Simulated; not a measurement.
# AlNH (quartet): wB97X-V, wB97M-V, B2PLYP over a scan of the scale of all distances, 6-31G, part 3 of 3

Gaussian basis; 6-31G, all electrons in the functionals, frozen cores in the correlation of double hybrids and RPA.

## Step 22: B2PLYP, 1.494

in.yaml reads:

```yaml
crystal:
  periodic: [false, false, false]
  atoms:
    - {symbol: Al, position_ang: [0.000000, -0.047639, 1.030781]}
    - {symbol: N, position_ang: [0.000000, 0.180586, -1.812075]}
    - {symbol: H, position_ang: [0.000000, -1.234229, -2.411718]}
basis:
  gaussian: {orbitals: 6-31G}
magnetization: {spin_polarized: true, initial_magnetization: 3}
hamiltonian: {xc: {name: B2PLYP}}
correlation: {electrons: outside_noble_gas}
```

The run is started by

```console
> dft run in.yaml --threads 1 --pin off --events-out ev --progress --plain --max-ram 2393MiB
```

What it wrote (excerpt; [...] marks lines left out):

```text
Functional definition: B2PLYP
  name "B2PLYP"
  cite "Grimme, J. Chem. Phys. 124, 034108 (2006) doi:10.1063/1.2148954"
  cite "Becke, Phys. Rev. A 38, 3098 (1988) doi:10.1103/PhysRevA.38.3098"
  cite "Lee, Yang & Parr, Phys. Rev. B 37, 785 (1988) doi:10.1103/PhysRevB.37.785"
[...]
302 factors; integrals over basis functions are off by at most 2.6e-4 eV
[...]
mean field -8089.27702527 eV, -297.2754475699 hartree, gradient 1.1e-9 eV, S^2 3.961807; 7 other end points of the search recorded, 0 dependent functions left out
6 core orbitals not correlated: weight in the atoms' cores, before any rotation towards them, 1.000 or more for the frozen orbitals, at most 0.000 for the correlated occupied ones
reference -8089.27714928 eV, -297.2754521270 hartree; 6, 3 occupied and 12, 15 virtual orbitals, 302 factors
second order -2.78988261 eV of doubles, -0.00000000 eV of singles
Total energy: -8090.03041758 eV, -297.3031342267 hartree
```

Wall time 6 s (1 thread of Arm Neoverse V2, shared host).

From the report: ⟨S²⟩ of the determinant 3.962 (pure quartet: 3.75).

From 1.000: +179.4 kJ/mol.

## Step 23: B2PLYP, 1.730

in.yaml reads:

```yaml
crystal:
  periodic: [false, false, false]
  atoms:
    - {symbol: Al, position_ang: [0.000000, -0.055165, 1.193609]}
    - {symbol: N, position_ang: [0.000000, 0.209112, -2.098320]}
    - {symbol: H, position_ang: [0.000000, -1.429195, -2.792685]}
basis:
  gaussian: {orbitals: 6-31G}
magnetization: {spin_polarized: true, initial_magnetization: 3}
hamiltonian: {xc: {name: B2PLYP}}
correlation: {electrons: outside_noble_gas}
```

Launched as before.

What it wrote (excerpt; [...] marks lines left out):

```text
Functional definition: B2PLYP
  name "B2PLYP"
  cite "Grimme, J. Chem. Phys. 124, 034108 (2006) doi:10.1063/1.2148954"
  cite "Becke, Phys. Rev. A 38, 3098 (1988) doi:10.1103/PhysRevA.38.3098"
  cite "Lee, Yang & Parr, Phys. Rev. B 37, 785 (1988) doi:10.1103/PhysRevB.37.785"
[...]
302 factors; integrals over basis functions are off by at most 2.5e-4 eV
[...]
mean field -8088.66858408 eV, -297.2530877686 hartree, gradient 5.5e-10 eV, S^2 4.314764; 9 other end points of the search recorded, 0 dependent functions left out
6 core orbitals not correlated: weight in the atoms' cores, before any rotation towards them, 1.000 or more for the frozen orbitals, at most 0.000 for the correlated occupied ones
reference -8088.66871668 eV, -297.2530926413 hartree; 6, 3 occupied and 12, 15 virtual orbitals, 302 factors
second order -2.07153837 eV of doubles, -0.00000000 eV of singles
Total energy: -8089.22803204 eV, -297.2736471017 hartree
```

Wall time 6.5 s (1 thread of Arm Neoverse V2, shared host).

From the report: ⟨S²⟩ of the determinant 4.315 (pure quartet: 3.75). The determinant is far from a pure spin state, so its energy mixes those of several spin states (harmless only where they are near-degenerate, as at dissociation).

From 1.000: +256.9 kJ/mol.

## Step 24: B2PLYP, 2.023

in.yaml reads:

```yaml
crystal:
  periodic: [false, false, false]
  atoms:
    - {symbol: Al, position_ang: [0.000000, -0.064508, 1.395763]}
    - {symbol: N, position_ang: [0.000000, 0.244528, -2.453700]}
    - {symbol: H, position_ang: [0.000000, -1.671249, -3.265666]}
basis:
  gaussian: {orbitals: 6-31G}
magnetization: {spin_polarized: true, initial_magnetization: 3}
hamiltonian: {xc: {name: B2PLYP}}
correlation: {electrons: outside_noble_gas}
```

Launched as before.

What it wrote (excerpt; [...] marks lines left out):

```text
Functional definition: B2PLYP
  name "B2PLYP"
  cite "Grimme, J. Chem. Phys. 124, 034108 (2006) doi:10.1063/1.2148954"
  cite "Becke, Phys. Rev. A 38, 3098 (1988) doi:10.1103/PhysRevA.38.3098"
  cite "Lee, Yang & Parr, Phys. Rev. B 37, 785 (1988) doi:10.1103/PhysRevB.37.785"
[...]
302 factors; integrals over basis functions are off by at most 2.2e-4 eV
[...]
mean field -8088.34956863 eV, -297.2413641668 hartree, gradient 1.6e-10 eV, S^2 4.571187; 8 other end points of the search recorded, 0 dependent functions left out
6 core orbitals not correlated: weight in the atoms' cores, before any rotation towards them, 1.000 or more for the frozen orbitals, at most 0.000 for the correlated occupied ones
reference -8088.34971027 eV, -297.2413693722 hartree; 6, 3 occupied and 12, 15 virtual orbitals, 302 factors
second order -1.68103870 eV of doubles, -0.00000000 eV of singles
Total energy: -8088.80359072 eV, -297.2580491710 hartree
```

It took 7 s on 1 thread of Arm Neoverse V2, shared host.

From the report: ⟨S²⟩ of the determinant 4.571 (pure quartet: 3.75). The determinant is far from a pure spin state, so its energy mixes those of several spin states (harmless only where they are near-degenerate, as at dissociation).

From 1.000: +297.8 kJ/mol.

## Step 25: B2PLYP, 2.397

in.yaml reads:

```yaml
crystal:
  periodic: [false, false, false]
  atoms:
    - {symbol: Al, position_ang: [0.000000, -0.076433, 1.653803]}
    - {symbol: N, position_ang: [0.000000, 0.289735, -2.907326]}
    - {symbol: H, position_ang: [0.000000, -1.980219, -3.869402]}
basis:
  gaussian: {orbitals: 6-31G}
magnetization: {spin_polarized: true, initial_magnetization: 3}
hamiltonian: {xc: {name: B2PLYP}}
correlation: {electrons: outside_noble_gas}
```

The command is unchanged.

What it wrote (excerpt; [...] marks lines left out):

```text
Functional definition: B2PLYP
  name "B2PLYP"
  cite "Grimme, J. Chem. Phys. 124, 034108 (2006) doi:10.1063/1.2148954"
  cite "Becke, Phys. Rev. A 38, 3098 (1988) doi:10.1103/PhysRevA.38.3098"
  cite "Lee, Yang & Parr, Phys. Rev. B 37, 785 (1988) doi:10.1103/PhysRevB.37.785"
[...]
304 factors; integrals over basis functions are off by at most 3.1e-4 eV
[...]
mean field -8088.20090144 eV, -297.2359007483 hartree, gradient 5.2e-11 eV, S^2 4.695704; 9 other end points of the search recorded, 0 dependent functions left out
6 core orbitals not correlated: weight in the atoms' cores, before any rotation towards them, 1.000 or more for the frozen orbitals, at most 0.000 for the correlated occupied ones
reference -8088.20105596 eV, -297.2359064269 hartree; 6, 3 occupied and 12, 15 virtual orbitals, 304 factors
second order -1.54040667 eV of doubles, -0.00000000 eV of singles
Total energy: -8088.61696576 eV, -297.2511908302 hartree
```

It took 11 s on 1 thread of Arm Neoverse V2, shared host.

From the report: ⟨S²⟩ of the determinant 4.696 (pure quartet: 3.75). The determinant is far from a pure spin state, so its energy mixes those of several spin states (harmless only where they are near-degenerate, as at dissociation).

From 1.000: +315.8 kJ/mol.

## Step 26: The comparison

The yardstick is full CI for this spin, exact in this basis with these frozen cores. It comes from earlier runs at the same points. Energies in kJ/mol, counted from 1.000; blanks weren't run or aren't comparable.

| level | 0.870 | 1.000 | 1.103 | 1.295 | 1.494 | 1.730 | 2.023 | 2.397 |
| --- | --- | --- | --- | --- | --- | --- | --- | --- |
| FCI | 164.8 | 0.0 | -4.3 | 61.2 | 130.9 | 190.8 | 232.0 | 251.4 |
| wB97X-V | 153.5 | 0.0 | 3.8 | 88.0 | 184.2 | 269.1 | 318.6 | 340.5 |
| wB97M-V | 152.6 | 0.0 | 2.5 | 82.6 | 175.9 | 260.7 | 313.0 | 336.7 |
| B2PLYP | 154.5 | 0.0 | 3.4 | 85.7 | 179.4 | 256.9 | 297.8 | 315.8 |

Largest miss and mean time a point (FCI took 2.7 min a point; shared hosts):

| level | largest miss (kJ/mol) | where | time a point |
| --- | --- | --- | --- |
| wB97X-V | +89.1 | 2.397 | 13 s |
| wB97M-V | +85.3 | 2.397 | 14 s |
| B2PLYP | +66.0 | 1.730 | 4.8 s |

## Step 27: What came out

The summary covers parts 1 to 3.

| quantity | value |
| --- | --- |
| span of the FCI curve | 255.7 kJ/mol |
| largest miss, wB97X-V | +89.1 kJ/mol (2.397) |
| largest miss, wB97M-V | +85.3 kJ/mol (2.397) |
| largest miss, B2PLYP | +66.0 kJ/mol (1.730) |

**Reading.** Of the functionals, B2PLYP keep the smallest largest miss at the points compared (at most 66.0 kJ/mol) and wB97X-V strays most (89.1 kJ/mol, at 2.397). wB97X-V, wB97M-V, B2PLYP clearly break the spin symmetry at some points (⟨S²⟩ up to 0.95 above the pure value), so energy there is bought with a mixed spin. Functionals and the yardstick converge differently with the basis, so part of each miss in 6-31G is the basis.
